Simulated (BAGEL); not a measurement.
# CH3F (fluoromethane): PBE0/def2-TZVPP (density fitting with qzvpp-jkfit)

Aim: the energy change on altering one bond length of CH3F (fluoromethane) at PBE0/def2-TZVPP (density fitting with qzvpp-jkfit), from 2 runs. 

Program for the calculation: BAGEL 1.2.2.

7 further runs of the same task are left out: 5 that didn't finish, 2 set aside as unsound or not needed. Runs told in other sessions of the task aren't counted.

**Experimental background.**

From NIST CCCBDB, for the gas: dipole moment 1.85 D.

How close the calculation comes is told below.

## (1) The molecule

The species is CH3F (5 atoms), meant as a singlet with charge 0. As SMILES, `CF`. The coordinates come from a PBE0-D4/def2-TZVP relaxation.

Bond lengths: C1–F2 1.376 Å, C1–H3 1.092 Å, C1–H4 1.092 Å, C1–H5 1.092 Å. Angles: F2–C1–H3 109.1°, F2–C1–H4 109.1°, F2–C1–H5 109.1°, H3–C1–H4 109.9°, H3–C1–H5 109.9°, H4–C1–H5 109.9°.

## (2) The energy at PBE0/def2-TZVPP (density fitting with qzvpp-jkfit)

Contents of input.json:

```json
{ "bagel": [

{
  "title": "molecule",
  "basis": "tzvpp",
  "df_basis": "qzvpp-jkfit",
  "angstrom": "true",
  "geometry": [
    { "atom": "C", "xyz": [   -0.050700,    0.032900,    0.007800 ] },
    { "atom": "F", "xyz": [    1.094100,   -0.710500,   -0.168600 ] },
    { "atom": "H", "xyz": [   -0.918700,   -0.626900,   -0.058000 ] },
    { "atom": "H", "xyz": [   -0.104800,    0.796000,   -0.772000 ] },
    { "atom": "H", "xyz": [   -0.019800,    0.508500,    0.990700 ] }
  ]
},
{ "title": "ks", "xc_func": "pbe0" },
{ "title": "print", "file": "orbitals.molden", "orbitals": "true" }

]}
```

On the command line:

```
$ BAGEL_NUM_THREADS=1 BAGEL input.json > input.out
```

The program printed:

```text
* using 1 threads per process

  ===============================================================
  ===============================================================

  *** Geometry ***

  { "atom" : "C", "xyz" : [     -0.095809,      0.062172,      0.014740 ] },
  { "atom" : "F", "xyz" : [      2.067549,     -1.342650,     -0.318608 ] },
  { "atom" : "H", "xyz" : [     -1.736091,     -1.184669,     -0.109604 ] },
  { "atom" : "H", "xyz" : [     -0.198043,      1.504222,     -1.458869 ] },
  { "atom" : "H", "xyz" : [     -0.037417,      0.960926,      1.872152 ] },

  Number of auxiliary basis functions:      206

  Since a DF basis is specified, we compute 2- and 3-index integrals:
    o Being stored without compression. Storage requirement is 0.018 GB

  Number of basis functions:      104
  Number of electrons      :       18

    * METHOD: MOLECULE                             0.06

  *** Kohn-Sham DFT ***

    * Removing 7047 points whose weight is below 1.00e-10
    * Grid points: 67483

  === Nuclear Repulsion ===
    37.4512500556

       - DIIS with orbital gradients will be used.

  === KS iteration (pbe0 / tzvpp) ===
      0       -117.70407030          0.17220505           0.18
      1       -111.24721887          0.13675659           0.18
      2       -116.76121544          0.24519062           0.18
      3       -131.61655977          0.14840825           0.18
      4       -135.40930104          0.11611324           0.18
      5       -136.73800439          0.09752367           0.18
      6       -138.01969203          0.07232856           0.19
      7       -138.21913537          0.06971481           0.18
      8       -139.64698579          0.00543433           0.18
      9       -139.65464823          0.00102499           0.18
     10       -139.65492027          0.00016688           0.18
     11       -139.65492703          0.00002648           0.19
     12       -139.65492723          0.00000153           0.20
     13       -139.65492723          0.00000042           0.18
     14       -139.65492723          0.00000003           0.17
     15       -139.65492723          0.00000000           0.17
    * SCF iteration converged.

    * Permanent dipole moment:
           (    0.582485,    -0.378231,    -0.089755) a.u.

    * METHOD: KS                                   3.19

    * METHOD: PRINT                                0.02

  ===============================================================
```

Wall time 3.6 s (1 thread of Arm Neoverse V2, shared host); peak memory 0.32 GiB.

## (3) The distorted shape

Contents of job.json:

```json
{ "bagel": [

{
  "title": "molecule",
  "basis": "tzvpp",
  "df_basis": "qzvpp-jkfit",
  "angstrom": "true",
  "geometry": [
    { "atom": "C", "xyz": [      -0.034471,      -0.196017,       0.241726 ] },
    { "atom": "F", "xyz": [       1.110329,      -0.939417,       0.065326 ] },
    { "atom": "H", "xyz": [      -0.902471,      -0.855817,       0.175926 ] },
    { "atom": "H", "xyz": [      -0.104800,       0.796000,      -0.772000 ] },
    { "atom": "H", "xyz": [      -0.003571,       0.279583,       1.224626 ] }
  ]
},

{
  "title": "ks",
  "xc_func": "pbe0"
},

{
  "title": "print",
  "file": "orbitals.molden",
  "orbitals": "true"
}

]}
```

On the command line:

```
$ BAGEL_NUM_THREADS=1 BAGEL job.json > job.out
```

The program printed:

```text
* using 1 threads per process

  ===============================================================
  ===============================================================

  *** Geometry ***

  { "atom" : "C", "xyz" : [     -0.065141,     -0.370418,      0.456796 ] },
  { "atom" : "F", "xyz" : [      2.098218,     -1.775241,      0.123448 ] },
  { "atom" : "H", "xyz" : [     -1.705423,     -1.617260,      0.332452 ] },
  { "atom" : "H", "xyz" : [     -0.198043,      1.504222,     -1.458869 ] },
  { "atom" : "H", "xyz" : [     -0.006748,      0.528335,      2.314208 ] },

  Number of auxiliary basis functions:      206

  Since a DF basis is specified, we compute 2- and 3-index integrals:
    o Being stored without compression. Storage requirement is 0.018 GB

  Number of basis functions:      104
  Number of electrons      :       18

    * METHOD: MOLECULE                             0.06

  *** Kohn-Sham DFT ***

    * Removing 6620 points whose weight is below 1.00e-10
    * Grid points: 67910

  === Nuclear Repulsion ===
    36.4314376550

       - DIIS with orbital gradients will be used.

  === KS iteration (pbe0 / tzvpp) ===
      0       -117.61810846          0.16920090           0.18
      1       -110.89820507          0.12915437           0.17
      2       -117.15912318          0.23732256           0.18
      3       -131.02161446          0.14598483           0.18
      4       -134.88373291          0.11611411           0.18
      5       -136.09052180          0.10100344           0.18
      6       -137.34173513          0.08210331           0.18
      7       -133.03506916          0.11968489           0.18
      8       -139.54194491          0.01487283           0.18
      9       -139.61316663          0.00364024           0.18
     10       -139.61733260          0.00101398           0.18
     11       -139.61759311          0.00013088           0.18
     12       -139.61759802          0.00004047           0.18
     13       -139.61759847          0.00000250           0.18
     14       -139.61759848          0.00000053           0.17
     15       -139.61759848          0.00000008           0.18
     16       -139.61759848          0.00000002           0.18
     17       -139.61759848          0.00000001           0.18
     18       -139.61759848          0.00000000           0.18
    * SCF iteration converged.

    * Permanent dipole moment:
           (    0.552478,    -0.276219,    -0.174484) a.u.

    * METHOD: KS                                   3.69

    * METHOD: PRINT                                0.02

  ===============================================================
```

Run time: 4.2 s. Hardware: 1 thread of Arm Neoverse V2, shared host; peak memory 0.32 GiB.

## (4) Results

At PBE0/def2-TZVPP (density fitting with qzvpp-jkfit):

| quantity | value |
| --- | --- |
| first shape: total energy | -139.65493 Eh |
| first shape: dipole moment | 1.78 D |
| first shape: HOMO energy | -9.81 eV |
| first shape: LUMO energy | 1.68 eV |
| first shape: HOMO–LUMO gap | 11.49 eV |
| distorted shape: total energy | -139.61760 Eh |
| distorted shape: dipole moment | 1.63 D |
| distorted shape: HOMO energy | -9.23 eV |
| distorted shape: LUMO energy | 0.73 eV |
| distorted shape: HOMO–LUMO gap | 9.97 eV |
| energy change with the C1–H4 bond stretched from 1.092 to 1.420 Å | 1.016 eV |

With the C1–H4 bond stretched from 1.092 to 1.420 Å the energy rises by 1.02 eV (98 kJ/mol). The measured dipole moment is 1.85 D (NIST CCCBDB); the computed value is 0.07 D (4 %) too low.
